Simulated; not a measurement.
# AlNH₂ (triplet): PBE, r2SCAN, PBE0, B3LYP, wB97M-V, B2PLYP over vertical spin and charge gaps, 6-31G

How well do these functionals follow the top wave-function level for AlNH₂ (triplet) over vertical spin and charge gaps?

Method: 6-31G, all electrons in the functionals, frozen cores in the correlation of double hybrids and RPA; program: unnamed code, Gaussian basis.

The runs, in order: PBE, r2SCAN, PBE0, B3LYP, wB97M-V, B2PLYP, at charge 0, triplet; charge 0, singlet; charge 0, quintet; charge 1, doublet; charge 1, quartet.

16 further runs of the same task are left out: 11 for a known fault of the program, 5 set aside as unsound or not needed.

## 1. The geometry

The geometry is a PBE0/def2-TZVP stationary point (not a proven minimum).

4 atoms, charge 0, spin multiplicity 3.

Atoms are counted from 1 here; the program's logs count them from 0.

Bond lengths: Al1–N2 1.771 Å, N2–H3 1.007 Å, N2–H4 1.007 Å. Angles: Al1–N2–H3 124.1°, Al1–N2–H4 124.1°, H3–N2–H4 111.7°.

No dispersion term is added; wB97M-V holds VV10 nonlocal correlation. B3LYP takes the VWN-RPA correlation.

The geometry shown and the zero of energy belong to the point charge 0, triplet. The yardstick, FCI, and other wave-function levels (R restricted, U unrestricted, valence and pair active spaces) come from earlier runs.

## 2. PBE, charge 0, triplet

Contents of in.yaml:

```yaml
crystal:
  periodic: [false, false, false]
  atoms:
    - {symbol: Al, position_ang: [0.000000, 0.000000, 0.686473]}
    - {symbol: N, position_ang: [0.000000, 0.000000, -1.084932]}
    - {symbol: H, position_ang: [0.000000, 0.833405, -1.649784]}
    - {symbol: H, position_ang: [0.000000, -0.833405, -1.649784]}
basis:
  gaussian: {orbitals: 6-31G}
magnetization: {spin_polarized: true, initial_magnetization: 2}
hamiltonian: {xc: {name: PBE}}
output: {orbitals: {seedname: orbitals}}
```

On the command line:

```
$ dft run in.yaml --threads 1 --pin off --events-out ev --progress --plain --max-ram 4096MiB --backend cpu
```

Output, shortened:

```text
Functional definition: PBE
  name "PBE"
  cite "Perdew, Burke & Ernzerhof, Phys. Rev. Lett. 77, 3865 (1996) doi:10.1103/PhysRevLett.77.3865"
  parent pbe
[...]
334 factors; integrals over basis functions are off by at most 2.4e-4 eV
[...]
mean field -8110.59471275 eV, -298.0588581349 hartree, gradient 4.7e-5 eV, S^2 2.007697; 9 other end points of the search recorded, 0 dependent functions left out
reference -8110.59474702 eV, -298.0588593944 hartree; 12, 10 occupied and 14, 16 virtual orbitals, 334 factors
Total energy: -8110.59474702 eV, -298.0588593944 hartree
```

Wall time 1.9 s (1 thread of AMD EPYC 7R13, shared host).

From the report: ⟨S²⟩ of the determinant 2.008 (pure triplet: 2.00).

## 3. PBE, charge 0, singlet

in.yaml: that of step 2 with these lines changed.

```diff
@@ -9,3 +9,2 @@
   gaussian: {orbitals: 6-31G}
-magnetization: {spin_polarized: true, initial_magnetization: 2}
 hamiltonian: {xc: {name: PBE}}
```

Launched as before.

Output, shortened:

```text
Functional definition: PBE
  name "PBE"
  cite "Perdew, Burke & Ernzerhof, Phys. Rev. Lett. 77, 3865 (1996) doi:10.1103/PhysRevLett.77.3865"
  parent pbe
[...]
334 factors; integrals over basis functions are off by at most 2.4e-4 eV
[...]
mean field -8112.95544481 eV, -298.1456134382 hartree, gradient 3.9e-6 eV, S^2 0.000000; 0 other end points of the search recorded, 0 dependent functions left out
reference -8112.95547279 eV, -298.1456144663 hartree; 11, 11 occupied and 15, 15 virtual orbitals, 334 factors
Total energy: -8112.95547279 eV, -298.1456144663 hartree
```

Wall time 0.4 s (1 thread of AMD EPYC 7R13, shared host).

From charge 0, triplet: -54.4 kcal/mol.

## 4. PBE, charge 0, quintet

in.yaml: that of step 3 with these lines changed.

```diff
@@ -9,2 +9,3 @@
   gaussian: {orbitals: 6-31G}
+magnetization: {spin_polarized: true, initial_magnetization: 4}
 hamiltonian: {xc: {name: PBE}}
```

Same command.

Output, shortened:

```text
Functional definition: PBE
  name "PBE"
  cite "Perdew, Burke & Ernzerhof, Phys. Rev. Lett. 77, 3865 (1996) doi:10.1103/PhysRevLett.77.3865"
  parent pbe
[...]
334 factors; integrals over basis functions are off by at most 2.4e-4 eV
[...]
mean field -8105.96010646 eV, -297.8885394954 hartree, gradient 2.0e-5 eV, S^2 6.001479; 6 other end points of the search recorded, 0 dependent functions left out
reference -8105.96014169 eV, -297.8885407898 hartree; 13, 9 occupied and 13, 17 virtual orbitals, 334 factors
Total energy: -8105.96014169 eV, -297.8885407898 hartree
```

Wall time 1.5 s (1 thread of AMD EPYC 7R13, shared host).

From the report: ⟨S²⟩ of the determinant 6.001 (pure quintet: 6.00).

From charge 0, triplet: +106.9 kcal/mol.

## 5. PBE, charge 1, doublet

in.yaml: that of step 4 with these lines changed.

```diff
@@ -9,3 +9,4 @@
   gaussian: {orbitals: 6-31G}
-magnetization: {spin_polarized: true, initial_magnetization: 4}
+total_charge: 1
+magnetization: {spin_polarized: true, initial_magnetization: 1}
 hamiltonian: {xc: {name: PBE}}
```

The command is unchanged.

Output, shortened:

```text
Functional definition: PBE
  name "PBE"
  cite "Perdew, Burke & Ernzerhof, Phys. Rev. Lett. 77, 3865 (1996) doi:10.1103/PhysRevLett.77.3865"
  parent pbe
[...]
334 factors; integrals over basis functions are off by at most 2.4e-4 eV
[...]
mean field -8104.70043720 eV, -297.8422475040 hartree, gradient 3.8e-6 eV, S^2 0.754816; 4 other end points of the search recorded, 0 dependent functions left out
reference -8104.70047183 eV, -297.8422487764 hartree; 11, 10 occupied and 15, 16 virtual orbitals, 334 factors
Total energy: -8104.70047183 eV, -297.8422487764 hartree
```

Run time: 0.97 s. Hardware: 1 thread of AMD EPYC 7R13, shared host.

From the report: ⟨S²⟩ of the determinant 0.755 (pure doublet: 0.75).

From charge 0, triplet: +135.9 kcal/mol.

## 6. PBE, charge 1, quartet

in.yaml: that of step 5 with these lines changed.

```diff
@@ -10,3 +10,3 @@
 total_charge: 1
-magnetization: {spin_polarized: true, initial_magnetization: 1}
+magnetization: {spin_polarized: true, initial_magnetization: 3}
 hamiltonian: {xc: {name: PBE}}
```

Launched as before.

Output, shortened:

```text
Functional definition: PBE
  name "PBE"
  cite "Perdew, Burke & Ernzerhof, Phys. Rev. Lett. 77, 3865 (1996) doi:10.1103/PhysRevLett.77.3865"
  parent pbe
[...]
334 factors; integrals over basis functions are off by at most 2.4e-4 eV
[...]
mean field -8100.61301136 eV, -297.6920373747 hartree, gradient 1.1e-5 eV, S^2 3.751314; 4 other end points of the search recorded, 0 dependent functions left out
reference -8100.61305021 eV, -297.6920388023 hartree; 12, 9 occupied and 14, 17 virtual orbitals, 334 factors
Total energy: -8100.61305021 eV, -297.6920388023 hartree
```

It took 1.3 s on 1 thread of AMD EPYC 7R13, shared host.

From the report: ⟨S²⟩ of the determinant 3.751 (pure quartet: 3.75).

From charge 0, triplet: +230.2 kcal/mol.

## 7. r2SCAN, charge 0, triplet

in.yaml: that of step 6 with these lines changed.

```diff
@@ -9,5 +9,3 @@
   gaussian: {orbitals: 6-31G}
-total_charge: 1
-magnetization: {spin_polarized: true, initial_magnetization: 3}
-hamiltonian: {xc: {name: PBE}}
-output: {orbitals: {seedname: orbitals}}
+magnetization: {spin_polarized: true, initial_magnetization: 2}
+hamiltonian: {xc: {name: r2SCAN}}
```

Same command.

Output, shortened:

```text
Functional definition: r2SCAN
  name "r2SCAN"
  cite "Furness, Kaplan, Ning, Perdew & Sun, J. Phys. Chem. Lett. 11, 8208 (2020) doi:10.1021/acs.jpclett.0c02405"
  cite "Furness, Kaplan, Ning, Perdew & Sun, J. Phys. Chem. Lett. 11, 9248 (2020) doi:10.1021/acs.jpclett.0c03077"
  parent r2scan
[...]
334 factors; integrals over basis functions are off by at most 2.4e-4 eV
[...]
mean field -8114.66478648 eV, -298.2084305857 hartree, gradient 2.8e-5 eV, S^2 2.009318; 5 other end points of the search recorded, 0 dependent functions left out
reference -8114.66480124 eV, -298.2084311282 hartree; 12, 10 occupied and 14, 16 virtual orbitals, 334 factors
Total energy: -8114.66480124 eV, -298.2084311282 hartree
```

It took 2.2 s on 1 thread of AMD EPYC 7R13, shared host.

From the report: ⟨S²⟩ of the determinant 2.009 (pure triplet: 2.00).

## 8. r2SCAN, charge 0, singlet

in.yaml: that of step 7 with these lines changed.

```diff
@@ -9,3 +9,2 @@
   gaussian: {orbitals: 6-31G}
-magnetization: {spin_polarized: true, initial_magnetization: 2}
 hamiltonian: {xc: {name: r2SCAN}}
```

Same command.

Output, shortened:

```text
Functional definition: r2SCAN
  name "r2SCAN"
  cite "Furness, Kaplan, Ning, Perdew & Sun, J. Phys. Chem. Lett. 11, 8208 (2020) doi:10.1021/acs.jpclett.0c02405"
  cite "Furness, Kaplan, Ning, Perdew & Sun, J. Phys. Chem. Lett. 11, 9248 (2020) doi:10.1021/acs.jpclett.0c03077"
  parent r2scan
[...]
334 factors; integrals over basis functions are off by at most 2.4e-4 eV
[...]
mean field -8116.82199028 eV, -298.2877063633 hartree, gradient 8.9e-5 eV, S^2 0.000000; 0 other end points of the search recorded, 0 dependent functions left out
reference -8116.82199885 eV, -298.2877066783 hartree; 11, 11 occupied and 15, 15 virtual orbitals, 334 factors
Total energy: -8116.82199885 eV, -298.2877066783 hartree
```

Run time: 0.71 s. Hardware: 1 thread of AMD EPYC 7R13, shared host.

From charge 0, triplet: -49.7 kcal/mol.

## 9. r2SCAN, charge 0, quintet

in.yaml: that of step 8 with these lines changed.

```diff
@@ -9,2 +9,3 @@
   gaussian: {orbitals: 6-31G}
+magnetization: {spin_polarized: true, initial_magnetization: 4}
 hamiltonian: {xc: {name: r2SCAN}}
```

Same command.

Output, shortened:

```text
Functional definition: r2SCAN
  name "r2SCAN"
  cite "Furness, Kaplan, Ning, Perdew & Sun, J. Phys. Chem. Lett. 11, 8208 (2020) doi:10.1021/acs.jpclett.0c02405"
  cite "Furness, Kaplan, Ning, Perdew & Sun, J. Phys. Chem. Lett. 11, 9248 (2020) doi:10.1021/acs.jpclett.0c03077"
  parent r2scan
[...]
334 factors; integrals over basis functions are off by at most 2.4e-4 eV
[...]
mean field -8110.29276532 eV, -298.0477617716 hartree, gradient 1.7e-5 eV, S^2 6.002967; 0 other end points of the search recorded, 0 dependent functions left out
reference -8110.29278126 eV, -298.0477623573 hartree; 13, 9 occupied and 13, 17 virtual orbitals, 334 factors
Total energy: -8110.29278126 eV, -298.0477623573 hartree
```

Wall time 1.2 s (1 thread of AMD EPYC 7R13, shared host).

From the report: ⟨S²⟩ of the determinant 6.003 (pure quintet: 6.00).

From charge 0, triplet: +100.8 kcal/mol.

## 10. r2SCAN, charge 1, doublet

in.yaml: that of step 9 with these lines changed.

```diff
@@ -9,3 +9,4 @@
   gaussian: {orbitals: 6-31G}
-magnetization: {spin_polarized: true, initial_magnetization: 4}
+total_charge: 1
+magnetization: {spin_polarized: true, initial_magnetization: 1}
 hamiltonian: {xc: {name: r2SCAN}}
```

Same command.

Output, shortened:

```text
Functional definition: r2SCAN
  name "r2SCAN"
  cite "Furness, Kaplan, Ning, Perdew & Sun, J. Phys. Chem. Lett. 11, 8208 (2020) doi:10.1021/acs.jpclett.0c02405"
  cite "Furness, Kaplan, Ning, Perdew & Sun, J. Phys. Chem. Lett. 11, 9248 (2020) doi:10.1021/acs.jpclett.0c03077"
  parent r2scan
[...]
334 factors; integrals over basis functions are off by at most 2.4e-4 eV
[...]
mean field -8108.69146466 eV, -297.9889150579 hartree, gradient 1.3e-5 eV, S^2 0.757883; 3 other end points of the search recorded, 0 dependent functions left out
reference -8108.69147906 eV, -297.9889155868 hartree; 11, 10 occupied and 15, 16 virtual orbitals, 334 factors
Total energy: -8108.69147906 eV, -297.9889155868 hartree
```

Run time: 2 s. Hardware: 1 thread of AMD EPYC 7R13, shared host.

From the report: ⟨S²⟩ of the determinant 0.758 (pure doublet: 0.75).

From charge 0, triplet: +137.7 kcal/mol.

## 11. r2SCAN, charge 1, quartet

in.yaml: that of step 10 with these lines changed.

```diff
@@ -10,3 +10,4 @@
 total_charge: 1
-magnetization: {spin_polarized: true, initial_magnetization: 1}
+magnetization: {spin_polarized: true, initial_magnetization: 3}
 hamiltonian: {xc: {name: r2SCAN}}
+output: {forces: true}
```

The command is unchanged.

Output:

```text
Functional definition: r2SCAN
  name "r2SCAN"
  cite "Furness, Kaplan, Ning, Perdew & Sun, J. Phys. Chem. Lett. 11, 8208 (2020) doi:10.1021/acs.jpclett.0c02405"
  cite "Furness, Kaplan, Ning, Perdew & Sun, J. Phys. Chem. Lett. 11, 9248 (2020) doi:10.1021/acs.jpclett.0c03077"
  parent r2scan
  parameter k0 = 0.174
  parameter k1 = 0.065
  parameter a1 = 4.9479
  exchange = r2scan_x(k0 = k0, k1 = k1, a1 = a1)
  correlation = r2scan_c
334 factors; integrals over basis functions are off by at most 2.4e-4 eV
mean field evaluation 1: about -8096.2719 eV, gradient 4.3e1 eV
mean field evaluation 2: about -8083.1978 eV, gradient 6.3e1 eV
mean field evaluation 4: about -8104.8704 eV, gradient 4.5e-1 eV
mean field evaluation 8: about -8104.8549 eV, gradient 5.1e-3 eV
mean field evaluation 16: about -8104.8549 eV, gradient 4.1e-6 eV
mean field evaluation 32: about -8104.9067 eV, gradient 8.2e-2 eV
mean field -8104.85486084 eV, -297.8479224681 hartree, gradient 4.1e-6 eV, S^2 3.752620; 4 other end points of the search recorded, 0 dependent functions left out
the calculation of the forces begins
reference -8104.85487881 eV, -297.8479231283 hartree; 12, 9 occupied and 14, 17 virtual orbitals, 334 factors
Total energy: -8104.85487881 eV, -297.8479231283 hartree
Atom 0 at     0.000000     0.000000     0.686473 Å, force     0.000000    -0.000000     4.969834 eV/Å
Atom 1 at     0.000000     0.000000    -1.084932 Å, force    -0.000000    -0.000000    -3.368928 eV/Å
Atom 2 at     0.000000     0.833405    -1.649784 Å, force     0.000000     0.817148    -0.800453 eV/Å
Atom 3 at     0.000000    -0.833405    -1.649784 Å, force     0.000000    -0.817148    -0.800453 eV/Å
Dipole moment:    -0.000000     0.000000    -0.535937 e Å
```

It took 2.6 s on 1 thread of AMD EPYC 7R13, shared host.

From the report: ⟨S²⟩ of the determinant 3.753 (pure quartet: 3.75).

From charge 0, triplet: +226.2 kcal/mol.

## 12. PBE0, charge 0, triplet

in.yaml: that of step 11 with these lines changed.

```diff
@@ -9,5 +9,4 @@
   gaussian: {orbitals: 6-31G}
-total_charge: 1
-magnetization: {spin_polarized: true, initial_magnetization: 3}
-hamiltonian: {xc: {name: r2SCAN}}
-output: {forces: true}
+magnetization: {spin_polarized: true, initial_magnetization: 2}
+hamiltonian: {xc: {name: PBE0}}
+output: {orbitals: {seedname: orbitals}}
```

Same command.

Output, shortened:

```text
Functional definition: PBE0
  name "PBE0"
  cite "Adamo & Barone, J. Chem. Phys. 110, 6158 (1999) doi:10.1063/1.478522"
  cite "Perdew, Burke & Ernzerhof, Phys. Rev. Lett. 77, 3865 (1996) doi:10.1103/PhysRevLett.77.3865"
  parent pbe
[...]
334 factors; integrals over basis functions are off by at most 2.4e-4 eV
[...]
mean field -8111.31453253 eV, -298.0853110240 hartree, gradient 3.9e-5 eV, S^2 2.006696; 1 other end points of the search recorded, 0 dependent functions left out
reference -8111.31455853 eV, -298.0853119797 hartree; 12, 10 occupied and 14, 16 virtual orbitals, 334 factors
Total energy: -8111.31455853 eV, -298.0853119797 hartree
```

It took 0.82 s on 1 thread of AMD EPYC 7R13, shared host.

From the report: ⟨S²⟩ of the determinant 2.007 (pure triplet: 2.00).

## 13. PBE0, charge 0, singlet

in.yaml: that of step 12 with these lines changed.

```diff
@@ -9,3 +9,2 @@
   gaussian: {orbitals: 6-31G}
-magnetization: {spin_polarized: true, initial_magnetization: 2}
 hamiltonian: {xc: {name: PBE0}}
```

The command is unchanged.

Output, shortened:

```text
Functional definition: PBE0
  name "PBE0"
  cite "Adamo & Barone, J. Chem. Phys. 110, 6158 (1999) doi:10.1063/1.478522"
  cite "Perdew, Burke & Ernzerhof, Phys. Rev. Lett. 77, 3865 (1996) doi:10.1103/PhysRevLett.77.3865"
  parent pbe
[...]
334 factors; integrals over basis functions are off by at most 2.4e-4 eV
[...]
mean field -8113.64325123 eV, -298.1708898579 hartree, gradient 5.8e-6 eV, S^2 0.000000; 0 other end points of the search recorded, 0 dependent functions left out
reference -8113.64327252 eV, -298.1708906403 hartree; 11, 11 occupied and 15, 15 virtual orbitals, 334 factors
Total energy: -8113.64327252 eV, -298.1708906403 hartree
```

Wall time 0.36 s (1 thread of AMD EPYC 7R13, shared host).

From charge 0, triplet: -53.7 kcal/mol.

[end of part 1 of 3]
